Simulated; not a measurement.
# Si2+ (quartet): from Hartree-Fock to the top rungs at distance Si1–Si2 = 2.054 Å, cc-pVDZ

Aim: climb from Hartree-Fock through coupled cluster and multireference methods for Si2+ (quartet) at one geometry and basis, and see what each rung misses.

Computed with an electronic-structure code, Gaussian basis. Level: cc-pVDZ, core rule «outside noble gas», up to 10 orbitals frozen.

Plan: UHF; CCSD(T) on ROHF; CCSD(T) on UHF; BCCD(T) on ROHF; CISD; CCSDT(Q) on ROHF; CCSDT(Q) on UHF; CISDTQ; CASSCF and MRCISD+Q, 5 electrons in 5 orbitals; CASSCF and NEVPT2, 5 electrons in 5 orbitals; CASSCF and MRCISD+Q, 7 electrons in 8 orbitals; CASSCF and NEVPT2, 7 electrons in 8 orbitals; Full CI.

22 further runs of the same task are left out: 17 that didn't finish, 5 set aside as unsound or not needed.

**1. What is computed**

The geometry derives from a PBE0/def2-TZVP stationary point (not a proven minimum). One bond is set to the value named and the two fragments are kept rigid.

2 atoms, charge 1, spin multiplicity 4.

Atoms are counted from 1 here; the program's logs count them from 0.

Bond lengths: Si1–Si2 2.054 Å.

In the tables R marks a restricted open-shell determinant and U an unrestricted one; 'pair' is the active space of 5 electrons in 5 orbitals; 'valence' is the active space of 7 electrons in 8 orbitals; energies count from the table's Hartree-Fock row.

**2. UHF**

in.yaml

```yaml
crystal:
  periodic: [false, false, false]
  atoms:
    - {symbol: Si, position_ang: [0.000000, 0.000000, 0.000000]}
    - {symbol: Si, position_ang: [0.000000, 0.000000, 2.054000]}
basis:
  gaussian: {orbitals: cc-pVDZ}
total_charge: 1
magnetization: {spin_polarized: true, initial_magnetization: 3}
hamiltonian: {xc: hf}
output: {orbitals: {seedname: orbitals}}
```

The run is started by

```console
> dft run in.yaml --threads 1 --pin off --events-out ev --progress --plain --max-ram 2393MiB
```

Output:

```text
Functional definition: HF
  name "HF"
  cite "Fock, Z. Phys. 61, 126 (1930) doi:10.1007/BF01340294"
  parent pbe
  exchange = exact_x
  correlation = 0
370 factors; integrals over basis functions are off by at most 9.8e-4 eV
mean field evaluation 1: about -15713.5469 eV, gradient 4.5e0 eV
mean field evaluation 2: about -15713.8424 eV, gradient 4.5e0 eV
mean field evaluation 4: about -15714.0915 eV, gradient 4.5e-1 eV
mean field evaluation 8: about -15714.0978 eV, gradient 6.8e-3 eV
mean field evaluation 16: about -15713.8175 eV, gradient 1.4e0 eV
mean field evaluation 32: about -15706.1243 eV, gradient 1.9e1 eV
mean field -15714.09777753 eV, -577.4824419261 hartree, gradient 2.5e-5 eV, S^2 3.758167; 0 other end points of the search recorded, 0 dependent functions left out
reference -15714.09777753 eV, -577.4824419261 hartree; 15, 12 occupied and 21, 24 virtual orbitals, 370 factors
Total energy: -15714.09777753 eV, -577.4824419261 hartree
```

Run time: 0.9 s. Hardware: 1 thread of Arm Neoverse V2, shared host.

From the report: ⟨S²⟩ of the determinant 3.758 (pure quartet: 3.75).

**3. CCSD(T) on ROHF**

in.yaml

```yaml
crystal:
  periodic: [false, false, false]
  atoms:
    - {symbol: Si, position_ang: [0.000000, 0.000000, 0.000000]}
    - {symbol: Si, position_ang: [0.000000, 0.000000, 2.054000]}
basis:
  gaussian: {orbitals: cc-pVDZ}
total_charge: 1
magnetization: {spin_polarized: false, initial_magnetization: 3}
correlation: {method: ccsd_t, electrons: outside_noble_gas}
output: {forces: true}
```

Same command.

Output, cut to the lines that bear on the results:

```text
Functional definition: HF
  name "HF"
  cite "Fock, Z. Phys. 61, 126 (1930) doi:10.1007/BF01340294"
  parent pbe
[...]
370 factors; integrals over basis functions are off by at most 9.8e-4 eV
[...]
mean field -15714.04526915 eV, -577.4805122790 hartree, gradient 1.5e-6 eV, S^2 3.750000; 4 other end points of the search recorded, 0 dependent functions left out
[...]
determinant -15714.04526915 eV, -577.4805122790 hartree, with singles and doubles -15717.95413409 eV, -577.6241604160 hartree
determinant -15711.08293108 eV, -577.3716483625 hartree, with singles and doubles -15714.85032499 eV, -577.5100975352 hartree
determinant -15710.78187506 eV, -577.3605847579 hartree, with singles and doubles -15714.45139067 eV, -577.4954369693 hartree
10 core orbitals not correlated: weight in the atoms' cores, before any rotation towards them, 1.000 or more for the frozen orbitals, at most 0.000 for the correlated occupied ones
reference -15714.04526915 eV, -577.4805122790 hartree; 5, 2 occupied and 21, 24 virtual orbitals, 370 factors
second order -3.11316116 eV of doubles, -0.02901888 eV of singles
cycle   1  -3.90874957 eV  change    1.2e-4 eV  update   2.7e-4
[...]
cycle   7  -3.90866361 eV  change   -6.1e-8 eV  update   1.5e-7
perturbative correction -0.19247645 eV, -0.0070733791 hartree
[...]
Total energy: -15718.14640922 eV, -577.6312263965 hartree
Atom 0 at     0.000000     0.000000     0.000000 Å, force     0.000000     0.000000    -4.863144 eV/Å
Atom 1 at     0.000000     0.000000     2.054000 Å, force     0.000000     0.000000     4.863144 eV/Å
Dipole moment:     0.000000    -0.000000     0.000000 e Å
```

It took 1.5 s on 1 thread of Arm Neoverse V2, shared host.

From the report: correlation -4.1011 eV; T1 0.019; largest double amplitude 0.10.

**4. CCSD(T) on UHF**

Changes to in.yaml since step 3:

```diff
@@ -8,3 +8,3 @@
 total_charge: 1
-magnetization: {spin_polarized: false, initial_magnetization: 3}
+magnetization: {spin_polarized: true, initial_magnetization: 3}
 correlation: {method: ccsd_t, electrons: outside_noble_gas}
```

Launched as before.

Output, cut to the lines that bear on the results:

```text
Functional definition: HF
  name "HF"
  cite "Fock, Z. Phys. 61, 126 (1930) doi:10.1007/BF01340294"
  parent pbe
[...]
370 factors; integrals over basis functions are off by at most 9.8e-4 eV
[...]
mean field -15714.09777753 eV, -577.4824419261 hartree, gradient 3.0e-6 eV, S^2 3.758167; 5 other end points of the search recorded, 0 dependent functions left out
determinant -15714.09777753 eV, -577.4824419261 hartree, with singles and doubles -15717.95725435 eV, -577.6242750832 hartree
determinant -15711.16142766 eV, -577.3745330589 hartree, with singles and doubles -15714.85228672 eV, -577.5101696273 hartree
determinant -15710.99961767 eV, -577.3685866514 hartree, with singles and doubles -15714.46004878 eV, -577.4957551489 hartree
determinant -15710.74227429 eV, -577.3591294564 hartree, with singles and doubles -15714.69005606 eV, -577.5042077607 hartree
10 core orbitals not correlated: weight in the atoms' cores, before any rotation towards them, 1.000 or more for the frozen orbitals, at most 0.000 for the correlated occupied ones
reference -15714.09777753 eV, -577.4824419261 hartree; 5, 2 occupied and 21, 24 virtual orbitals, 370 factors
second order -3.05619493 eV of doubles, -0.00000000 eV of singles
cycle   1  -3.85935179 eV  change    1.3e-4 eV  update   2.8e-4
[...]
cycle   7  -3.85927176 eV  change    4.4e-8 eV  update   1.2e-7
perturbative correction -0.18983062 eV, -0.0069761467 hartree
[...]
Total energy: -15718.14687991 eV, -577.6312436941 hartree
Atom 0 at     0.000000     0.000000     0.000000 Å, force     0.000000    -0.000000    -4.865003 eV/Å
Atom 1 at     0.000000     0.000000     2.054000 Å, force     0.000000     0.000000     4.865003 eV/Å
Dipole moment:    -0.000000    -0.000000     0.000000 e Å
```

Run time: 1.4 s. Hardware: 1 thread of Arm Neoverse V2, shared host.

From the report: ⟨S²⟩ of the determinant 3.758 (pure quartet: 3.75); correlation -4.0491 eV; T1 0.018; largest double amplitude 0.10.

**5. BCCD(T) on ROHF**

in.yaml

```yaml
crystal:
  periodic: [false, false, false]
  atoms:
    - {symbol: Si, position_ang: [0.000000, 0.000000, 0.000000]}
    - {symbol: Si, position_ang: [0.000000, 0.000000, 2.054000]}
basis:
  gaussian: {orbitals: cc-pVDZ}
total_charge: 1
magnetization: {spin_polarized: false, initial_magnetization: 3}
correlation: {method: bccd_t, electrons: outside_noble_gas}
```

Same command.

Output, cut to the lines that bear on the results:

```text
Functional definition: HF
  name "HF"
  cite "Fock, Z. Phys. 61, 126 (1930) doi:10.1007/BF01340294"
  parent pbe
[...]
370 factors; integrals over basis functions are off by at most 9.8e-4 eV
[...]
mean field -15714.04526915 eV, -577.4805122790 hartree, gradient 1.5e-6 eV, S^2 3.750000; 4 other end points of the search recorded, 0 dependent functions left out
[...]
determinant -15714.04526915 eV, -577.4805122790 hartree, with singles and doubles -15717.95413409 eV, -577.6241604160 hartree
determinant -15711.08293108 eV, -577.3716483625 hartree, with singles and doubles -15714.85032499 eV, -577.5100975352 hartree
determinant -15710.78187506 eV, -577.3605847579 hartree, with singles and doubles -15714.45139067 eV, -577.4954369693 hartree
10 core orbitals not correlated: weight in the atoms' cores, before any rotation towards them, 1.000 or more for the frozen orbitals, at most 0.000 for the correlated occupied ones
reference -15714.04526915 eV, -577.4805122790 hartree; 5, 2 occupied and 21, 24 virtual orbitals, 370 factors
second order -3.11316116 eV of doubles, -0.02901888 eV of singles
cycle   1  -3.90315086 eV  change    5.7e-3 eV  update   3.6e-3
[...]
cycle   7  -3.90144341 eV  change    3.9e-6 eV  update   4.8e-6
perturbative correction -0.19983229 eV, -0.0073437013 hartree
Total energy: -15718.14654486 eV, -577.6312313810 hartree
```

It took 1 s on 1 thread of Arm Neoverse V2, shared host.

From the report: correlation -4.1013 eV; largest double amplitude 0.10.

**6. CISD**

Changes to in.yaml since step 5:

```diff
@@ -9,2 +9,2 @@
 magnetization: {spin_polarized: false, initial_magnetization: 3}
-correlation: {method: bccd_t, electrons: outside_noble_gas}
+correlation: {active_space: {ras: {orbitals: [2, 3, 21], electrons: 7, max_holes: 2, max_particles: 2}, fixed_orbitals: true}}
```

Same command.

Output:

```text
Functional definition: HF
  name "HF"
  cite "Fock, Z. Phys. 61, 126 (1930) doi:10.1007/BF01340294"
  parent pbe
  exchange = exact_x
  correlation = 0
370 factors; integrals over basis functions are off by at most 9.8e-4 eV
mean field evaluation 1: about -15713.5776 eV, gradient 4.8e0 eV
mean field evaluation 2: about -15713.8626 eV, gradient 5.0e0 eV
mean field evaluation 4: about -15714.0413 eV, gradient 3.0e-1 eV
mean field evaluation 8: about -15714.0453 eV, gradient 1.1e-2 eV
mean field evaluation 16: about -15713.8007 eV, gradient 1.7e0 eV
mean field -15714.04526915 eV, -577.4805122790 hartree, gradient 1.5e-6 eV, S^2 3.750000; 2 other end points of the search recorded, 0 dependent functions left out
reference -15714.04526915 eV, -577.4805122790 hartree; 15, 12 occupied and 21, 24 virtual orbitals, 370 factors
state -15717.82678615 eV, -577.6194804652 hartree
Total energy: -15717.82678615 eV, -577.6194804652 hartree
```

It took 1.4 s on 1 thread of Arm Neoverse V2, shared host.

From the report: 3,253 determinants.

**7. CCSDT(Q) on ROHF**

Changes to in.yaml since step 6:

```diff
@@ -9,2 +9,2 @@
 magnetization: {spin_polarized: false, initial_magnetization: 3}
-correlation: {active_space: {ras: {orbitals: [2, 3, 21], electrons: 7, max_holes: 2, max_particles: 2}, fixed_orbitals: true}}
+correlation: {method: ccsdt_q, electrons: outside_noble_gas}
```

The command is unchanged.

Output, cut to the lines that bear on the results:

```text
Functional definition: HF
  name "HF"
  cite "Fock, Z. Phys. 61, 126 (1930) doi:10.1007/BF01340294"
  parent pbe
[...]
668 factors; integrals over basis functions are off by at most 7.7e-8 eV
[...]
mean field -15714.04533209 eV, -577.4805145918 hartree, gradient 1.5e-6 eV, S^2 3.750000; 4 other end points of the search recorded, 0 dependent functions left out
[...]
determinant -15714.04533209 eV, -577.4805145918 hartree, with singles and doubles -15717.95419477 eV, -577.6241626457 hartree
determinant -15711.08298438 eV, -577.3716503213 hartree, with singles and doubles -15714.85036715 eV, -577.5100990846 hartree
determinant -15710.78191290 eV, -577.3605861487 hartree, with singles and doubles -15714.45144831 eV, -577.4954390877 hartree
10 core orbitals not correlated: weight in the atoms' cores, before any rotation towards them, 1.000 or more for the frozen orbitals, at most 0.000 for the correlated occupied ones
reference -15714.04533209 eV, -577.4805145918 hartree; 5, 2 occupied and 21, 24 virtual orbitals, 668 factors
second order -3.11315221 eV of doubles, -0.02901800 eV of singles
cycle   1  -3.67128859 eV  change   -5.3e-1 eV  update   8.7e-2
[...]
cycle  15  -4.14605031 eV  change    2.4e-7 eV  update   1.9e-7
perturbative correction -0.01336042 eV, -0.0004909862 hartree
Total energy: -15718.20474281 eV, -577.6333701165 hartree
```

It took 3.7 s on 1 thread of Arm Neoverse V2, shared host.

From the report: correlation -4.1594 eV; T1 0.020; largest double amplitude 0.12.

**8. CCSDT(Q) on UHF**

Changes to in.yaml since step 7:

```diff
@@ -8,3 +8,3 @@
 total_charge: 1
-magnetization: {spin_polarized: false, initial_magnetization: 3}
+magnetization: {spin_polarized: true, initial_magnetization: 3}
 correlation: {method: ccsdt_q, electrons: outside_noble_gas}
```

The command is unchanged.

Output, cut to the lines that bear on the results:

```text
Functional definition: HF
  name "HF"
  cite "Fock, Z. Phys. 61, 126 (1930) doi:10.1007/BF01340294"
  parent pbe
[...]
668 factors; integrals over basis functions are off by at most 7.7e-8 eV
[...]
mean field -15714.09783897 eV, -577.4824441840 hartree, gradient 3.0e-6 eV, S^2 3.758167; 5 other end points of the search recorded, 0 dependent functions left out
determinant -15714.09783897 eV, -577.4824441840 hartree, with singles and doubles -15717.95731554 eV, -577.6242773321 hartree
determinant -15711.16148223 eV, -577.3745350640 hartree, with singles and doubles -15714.85232679 eV, -577.5101711001 hartree
determinant -15710.99965730 eV, -577.3685881077 hartree, with singles and doubles -15714.46010606 eV, -577.4957572542 hartree
determinant -15710.74232316 eV, -577.3591312527 hartree, with singles and doubles -15714.69011012 eV, -577.5042097475 hartree
10 core orbitals not correlated: weight in the atoms' cores, before any rotation towards them, 1.000 or more for the frozen orbitals, at most 0.000 for the correlated occupied ones
reference -15714.09783897 eV, -577.4824441840 hartree; 5, 2 occupied and 21, 24 virtual orbitals, 668 factors
second order -3.05618803 eV of doubles, -0.00000000 eV of singles
cycle   1  -3.61138308 eV  change   -5.6e-1 eV  update   8.8e-2
[...]
cycle  15  -4.09408263 eV  change    2.0e-7 eV  update   2.0e-7
perturbative correction -0.01326200 eV, -0.0004873696 hartree
Total energy: -15718.20518359 eV, -577.6333863150 hartree
```

Wall time 3.5 s (1 thread of Arm Neoverse V2, shared host).

From the report: ⟨S²⟩ of the determinant 3.758 (pure quartet: 3.75); correlation -4.1073 eV; T1 0.019; largest double amplitude 0.12.

[end of part 1 of 2]
